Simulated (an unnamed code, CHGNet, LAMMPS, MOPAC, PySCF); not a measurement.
Rock-salt MgO, lattice parameter a

Reference value: 4.189 Å (measured, static lattice: zero-point anharmonic expansion removed; as tabulated in Mejia-Rodriguez and Trickey (2018), arXiv:1807.09216).

```json
[
 {"level (code)": "ionic model bush1994 (shell model, LAMMPS)", "value (Å)": "4.206", "error (%)": "+0.41"},
 {"level (code)": "MNDO semi-empirical Hartree-Fock (MOPAC)", "value (Å)": "4.626", "error (%)": "+10.4"},
 {"level (code)": "CHGNet 0.3.0", "value (Å)": "4.257", "error (%)": "+1.62"},
 {"level (code)": "LDA (unnamed code)", "value (Å)": "4.160", "error (%)": "-0.69"},
 {"level (code)": "PBE (unnamed code)", "value (Å)": "4.254", "error (%)": "+1.55"},
 {"level (code)": "PBE-D4 (unnamed code)", "value (Å)": "4.226", "error (%)": "+0.88"},
 {"level (code)": "r²SCAN-D4 (unnamed code)", "value (Å)": "4.194", "error (%)": "+0.12"},
 {"level (code)": "r²SCAN+rVV10 (unnamed code)", "value (Å)": "4.195", "error (%)": "+0.14"},
 {"level (code)": "r²SCANh (unnamed code)", "value (Å)": "4.192", "error (%)": "+0.07"},
 {"level (code)": "Hartree–Fock (unnamed code)", "value (Å)": "4.184", "error (%)": "-0.12"},
 {"level (code)": "MP2 (PySCF)", "value (Å)": "4.247 ± 0.02", "error (%)": "+1.38"},
 {"level (code)": "CCSD (PySCF)", "value (Å)": "4.226 ± 0.02", "error (%)": "+0.88"}
]
```

Once the reference is moved by up to 0.12 % (a margin picked here for doubts on the reference and the settings) and values within 0.10 % count as equal, the nearest can be r²SCANh (+0.07 %), r²SCAN-D4 (+0.12 %), Hartree–Fock (-0.12 %) or r²SCAN+rVV10 (+0.14 %). Farthest off among them: MNDO semi-empirical Hartree-Fock (MOPAC) (+10.4 %). Within 2 %: ionic model bush1994, CHGNet 0.3.0, LDA, PBE, PBE-D4, r²SCAN-D4, r²SCAN+rVV10, r²SCANh, Hartree–Fock, MP2, CCSD.

A ± on a computed value is a rough bar: the spread of its extrapolation, a floor set from checks against published values, or a statistical error. The MP2 and CCSD runs leave the 2s and 2p shells of Mg out of the correlation; the bars don't cover this, and part of their misses may come from it. MNDO semi-empirical Hartree-Fock (MOPAC): the cell moved over 20 % in volume from its start. MNDO semi-empirical Hartree-Fock (MOPAC): the method was fitted mainly to molecules. MNDO semi-empirical Hartree-Fock (MOPAC): the run uses a supercell at the zone centre in place of a k mesh. Cutoffs and k meshes differ between the levels. The unnamed code's density-functional and Hartree–Fock values are scalar-relativistic unless marked +SOC, with PAW data made under PBE.

Empirical potentials (ionic model bush1994) are fitted to chosen data: where that held the value shown, agreement is built in, and what lay outside the fit can be far off. Machine-learned potentials (CHGNet 0.3.0) are trained on DFT data: a solid inside that data is no test of them.

Differences are worked out from the printed values.

The unnamed code is a quantum-chemistry and plane-wave program.
